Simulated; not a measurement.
# AlBH (quartet): wave-function methods side by side at distance Al2–H3 = 1.577 Å, 6-31G, part 2 of 2

Gaussian basis; 6-31G, core rule «outside noble gas», up to 6 orbitals frozen. Earlier steps stand in the parts before.

### Step 14. CASSCF and MRCISD+Q, 7 electrons in 9 orbitals

The input, in.yaml:

```yaml
crystal:
  periodic: [false, false, false]
  atoms:
    - {symbol: B, position_ang: [0.000000, 0.000000, 1.817000]}
    - {symbol: Al, position_ang: [0.000000, 0.000000, -0.120000]}
    - {symbol: H, position_ang: [0.000000, 0.000000, -1.697000]}
basis:
  gaussian: {orbitals: 6-31G}
magnetization: {spin_polarized: false, initial_magnetization: 3}
correlation: {method: fic_mrcisd_q, electrons: outside_noble_gas, active_space: {window: {electrons: 7, orbitals: 9}, shells: [{species: Al, l: s, shell: 3}, {species: Al, l: p, shell: 3}, {species: B, l: s, shell: 2}, {species: B, l: p, shell: 2}, {species: H, l: s, shell: 1}]}}
```

Command:

```console
$ dft run in.yaml --threads 1 --pin off --events-out ev --progress --plain --max-ram 2393MiB
```

Log, shortened:

```text
Functional definition: HF
  name "HF"
  cite "Fock, Z. Phys. 61, 126 (1930) doi:10.1007/BF01340294"
  parent pbe
[...]
498 factors; integrals over basis functions are off by at most 8.3e-8 eV
[...]
mean field -7265.14923062 eV, -266.9893097302 hartree, gradient 2.8e-6 eV, S^2 3.750000; 2 other end points of the search recorded, 0 dependent functions left out
reference -7265.14923062 eV, -266.9893097302 hartree; 11, 8 occupied and 13, 16 virtual orbitals, 498 factors
state -7266.87663009 eV, -267.0527904900 hartree
contracted CI cycle   1: correlation 0.00000000 eV, 0.0000000000 hartree, residual 4.40e0 eV
contracted CI cycle   2: correlation -0.51085331 eV, -0.0187735127 hartree, residual 9.71e-1 eV
contracted CI cycle   3: correlation -0.53253013 eV, -0.0195701213 hartree, residual 2.25e-1 eV
contracted CI cycle   4: correlation -0.53366363 eV, -0.0196117767 hartree, residual 5.59e-2 eV
contracted CI cycle   5: correlation -0.53372542 eV, -0.0196140475 hartree, residual 1.28e-2 eV
contracted CI cycle   6: correlation -0.53372878 eV, -0.0196141710 hartree, residual 2.89e-3 eV
contracted CI cycle   7: correlation -0.53372895 eV, -0.0196141773 hartree, residual 6.95e-4 eV
state -7266.87663009 eV, -267.0527904900 hartree; corrected -7267.41944547 eV, -267.0727385871 hartree
Total energy: -7267.41944547 eV, -267.0727385871 hartree
Checks for a lower state left out: starts, orbital_swaps
```

Run time: 3.5 s. Hardware: 1 thread of Arm Neoverse V1, shared host; peak memory 0.31 GiB.

From the report: 1,184 determinants; active occupations 1.97, 1.95, 0.99, 0.98, 0.98, 0.05, 0.04, 0.04, 0.01.

### Step 15. CASSCF and NEVPT2, 7 electrons in 9 orbitals

The input, in.yaml:

```yaml
crystal:
  periodic: [false, false, false]
  atoms:
    - {symbol: B, position_ang: [0.000000, 0.000000, 1.817000]}
    - {symbol: Al, position_ang: [0.000000, 0.000000, -0.120000]}
    - {symbol: H, position_ang: [0.000000, 0.000000, -1.697000]}
basis:
  gaussian: {orbitals: 6-31G}
magnetization: {spin_polarized: false, initial_magnetization: 3}
correlation: {method: sc_nevpt2, electrons: outside_noble_gas, active_space: {window: {electrons: 7, orbitals: 9}, shells: [{species: Al, l: s, shell: 3}, {species: Al, l: p, shell: 3}, {species: B, l: s, shell: 2}, {species: B, l: p, shell: 2}, {species: H, l: s, shell: 1}]}}
```

The command is unchanged.

Log:

```text
Functional definition: HF
  name "HF"
  cite "Fock, Z. Phys. 61, 126 (1930) doi:10.1007/BF01340294"
  parent pbe
  exchange = exact_x
  correlation = 0
498 factors; integrals over basis functions are off by at most 8.3e-8 eV
mean field evaluation 1: about -7263.6070 eV, gradient 7.1e0 eV
mean field evaluation 2: about -7263.6123 eV, gradient 7.1e0 eV
mean field evaluation 4: about -7265.0066 eV, gradient 2.0e0 eV
mean field evaluation 8: about -7265.1474 eV, gradient 3.0e-1 eV
mean field evaluation 16: about -7263.9271 eV, gradient 4.8e0 eV
mean field -7265.14923062 eV, -266.9893097302 hartree, gradient 2.8e-6 eV, S^2 3.750000; 2 other end points of the search recorded, 0 dependent functions left out
reference -7265.14923062 eV, -266.9893097302 hartree; 11, 8 occupied and 13, 16 virtual orbitals, 498 factors
state -7266.87663009 eV, -267.0527904900 hartree
state -7266.87663009 eV, -267.0527904900 hartree; corrected -7267.25511486 eV, -267.0666995487 hartree
Total energy: -7267.25511486 eV, -267.0666995487 hartree
Checks for a lower state left out: starts, orbital_swaps
```

It took 2.1 s on 1 thread of Arm Neoverse V1, shared host.

From the report: 1,184 determinants; active occupations 1.97, 1.95, 0.99, 0.98, 0.98, 0.05, 0.04, 0.04, 0.01.

### Step 16. Full CI

The input, in.yaml:

```yaml
crystal:
  periodic: [false, false, false]
  atoms:
    - {symbol: B, position_ang: [0.000000, 0.000000, 1.817000]}
    - {symbol: Al, position_ang: [0.000000, 0.000000, -0.120000]}
    - {symbol: H, position_ang: [0.000000, 0.000000, -1.697000]}
basis:
  gaussian: {orbitals: 6-31G}
magnetization: {spin_polarized: false, initial_magnetization: 3}
correlation: {method: fci, electrons: outside_noble_gas}
```

Same command.

Log:

```text
Functional definition: HF
  name "HF"
  cite "Fock, Z. Phys. 61, 126 (1930) doi:10.1007/BF01340294"
  parent pbe
  exchange = exact_x
  correlation = 0
498 factors; integrals over basis functions are off by at most 8.3e-8 eV
mean field evaluation 1: about -7263.6070 eV, gradient 7.1e0 eV
mean field evaluation 2: about -7263.6123 eV, gradient 7.1e0 eV
mean field evaluation 4: about -7265.0066 eV, gradient 2.0e0 eV
mean field evaluation 8: about -7265.1474 eV, gradient 3.0e-1 eV
mean field evaluation 16: about -7263.9271 eV, gradient 4.8e0 eV
mean field -7265.14923062 eV, -266.9893097302 hartree, gradient 2.8e-6 eV, S^2 3.750000; 2 other end points of the search recorded, 0 dependent functions left out
mean field evaluation 32: about -7265.1780 eV, gradient 9.8e-2 eV
6 core orbitals not correlated: weight in the atoms' cores, before any rotation towards them, 1.000 or more for the frozen orbitals, at most 0.000 for the correlated occupied ones
reference -7265.14923062 eV, -266.9893097302 hartree; 5, 2 occupied and 13, 16 virtual orbitals, 498 factors
state -7267.42515235 eV, -267.0729483111 hartree
Total energy: -7267.42515235 eV, -267.0729483111 hartree
```

Run time: 3.7 s. Hardware: 1 thread of Arm Neoverse V1, shared host.

From the report: 331,072 determinants, symmetry A2.

### Step 17. Natural occupations

Natural occupations of the FCI state about the gap (report; correlated orbitals 1 to 10): 1.960, 1.939, 0.989, 0.973, 0.973, 0.051, 0.039, 0.039, 0.013, 0.006. The count of effectively unpaired electrons, Σ n²(2 − n)², is 3.04; a single determinant of this spin has 3.

### Step 18. Misses and costs

The yardstick is full CI for this spin, exact in this basis with these frozen cores. Rows without a time come out of other runs: HF, MP2 and CCSD of CCSD(T), CCSDT of CCSDT(Q), CASSCF and MRCISD of the multireference runs.

Differences are taken before rounding.

| method | energy from the lowest RHF (kcal/mol) | from FCI (kcal/mol) | time |
| --- | --- | --- | --- |
| RHF | 0.00 | +52.49 |  |
| UHF | -0.67 | +51.81 |  |
| RMP2 | -36.65 | +15.83 |  |
| UMP2 | -36.68 | +15.81 |  |
| CISD | -48.69 | +3.79 | 1.2 s |
| RCCSD | -50.25 | +2.24 |  |
| UCCSD | -50.27 | +2.22 |  |
| RCCSD(T) | -51.71 | +0.77 | 0.54 s |
| UCCSD(T) | -51.72 | +0.77 | 0.54 s |
| BCCD(T) | -51.67 | +0.81 | 0.63 s |
| RCCSDT | -52.30 | +0.19 |  |
| UCCSDT | -52.30 | +0.18 |  |
| CISDTQ | -52.42 | +0.07 | 5.5 s |
| RCCSDT(Q) | -52.43 | +0.05 | 2.1 s |
| UCCSDT(Q) | -52.44 | +0.04 | 2 s |
| RCCSDTQ | -52.48 | +0.01 | 12 s |
| UCCSDTQ | -52.48 | 0.00 | 12 s |
| CASSCF pair | -10.11 | +42.38 |  |
| NEVPT2 pair | -36.63 | +15.86 | 0.3 s |
| MRCISD pair | -49.16 | +3.32 |  |
| MRCISD+Q pair | -52.02 | +0.47 | 0.66 s |
| CASSCF valence | -39.84 | +12.65 |  |
| NEVPT2 valence | -48.57 | +3.92 | 2.1 s |
| MRCISD valence | -52.15 | +0.34 |  |
| MRCISD+Q valence | -52.35 | +0.13 | 3.5 s |
| FCI | -52.49 | 0 | 3.7 s |

Among the levels timed on like hardware and quicker than the yardstick, those that no quicker one beats, quickest first: NEVPT2 pair (0.3 s, +15.86 kcal/mol); UCCSD(T) (0.54 s, +0.77 kcal/mol); MRCISD+Q pair (0.66 s, +0.47 kcal/mol); UCCSDT(Q) (2 s, +0.04 kcal/mol).

### Step 19. Outcome

This closing draws on all 2 parts.

| quantity | value |
| --- | --- |
| FCI below the RHF energy | -2.2760 eV |
| RMP2 from FCI | +15.83 kcal/mol |
| UMP2 from FCI | +15.81 kcal/mol |
| RCCSD from FCI | +2.24 kcal/mol |
| RCCSD(T) from FCI | +0.77 kcal/mol |
| UCCSD(T) from FCI | +0.77 kcal/mol |
| RCCSDT(Q) from FCI | +0.05 kcal/mol |
| UCCSDT(Q) from FCI | +0.04 kcal/mol |
| NEVPT2 pair from FCI | +15.86 kcal/mol |
| MRCISD+Q pair from FCI | +0.47 kcal/mol |
| NEVPT2 valence from FCI | +3.92 kcal/mol |
| levels within 1 kcal/mol (43 meV) | RCCSD(T), UCCSD(T), BCCD(T), RCCSDT, UCCSDT, CISDTQ, RCCSDT(Q), UCCSDT(Q), RCCSDTQ, UCCSDTQ, MRCISD+Q pair, MRCISD valence, MRCISD+Q valence |
| T1 diagnostic | 0.030 |
| effectively unpaired electrons | 3.04 |

In words: RCCSD(T) lands +0.77 kcal/mol from the yardstick (1.5 % of the correlation energy). One determinant dominates. Of the multireference levels listed MRCISD+Q valence comes nearest in total energy (+0.13 kcal/mol), which doesn't show that its space is the better one. These misses are within one basis, not against nature; the frozen cores of restricted and unrestricted runs differ, which can shift their rows.

UCCSDT(Q) reaches 0.04 kcal/mol from the reference in 2 s, where FCI took 3.7 s; the quickest level in the cost chart, NEVPT2 pair, takes 0.3 s and misses by 15.86 kcal/mol.
